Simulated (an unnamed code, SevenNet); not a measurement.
**How well does each level of theory give the enthalpy of formation of zinc-blende ZnTe?**

Reference value: -0.61 eV/atom (measured, 298 K, not corrected to a static lattice; as tabulated in Zhang et al. (2018), doi:10.1038/s41524-018-0065-z).

```json
[
 {"level (code)": "SevenNet-0", "value (eV/atom)": "-0.491"},
 {"level (code)": "LDA (unnamed code)", "value (eV/atom)": "-0.395"},
 {"level (code)": "PBE (unnamed code)", "value (eV/atom)": "-0.468"},
 {"level (code)": "r²SCAN (unnamed code)", "value (eV/atom)": "[?]"},
 {"level (code)": "HSE06 (unnamed code)", "value (eV/atom)": "-0.615"}
]
```

Problem. Complete the blanks.

Solution. 
- r²SCAN (unnamed code), value (eV/atom): -0.568

Differences against the reference: SevenNet-0 +0.119 eV/atom, LDA +0.215 eV/atom, PBE +0.142 eV/atom, r²SCAN +0.042 eV/atom, HSE06 -0.005 eV/atom.

Once the reference is moved by up to 0.030 eV/atom (a margin picked here for doubts on the reference and the settings, and for temperature and zero-point motion) and values within 0.010 eV/atom count as equal, the nearest can be HSE06 (-0.005 eV/atom) or r²SCAN (+0.042 eV/atom). Among them LDA (+0.215 eV/atom) misses by most.

The reference isn't brought to a static lattice, while the calculations are for one, so the differences are not the levels' errors alone.  Density-functional levels without +SOC have no spin–orbit coupling, which shifts binding energies of heavy elements. r²SCAN and HSE06: tellurium, which serves as a reference, has a cell well above its measured volume. Each level is taken at its own relaxed cell. Cutoffs and k meshes differ between the levels. The unnamed code's density-functional and Hartree–Fock values are scalar-relativistic unless marked +SOC, with PAW data made under PBE.

Machine-learned potentials (SevenNet-0) are trained on DFT data: a solid inside that data is no test of them.

Differences are worked out from the printed values.
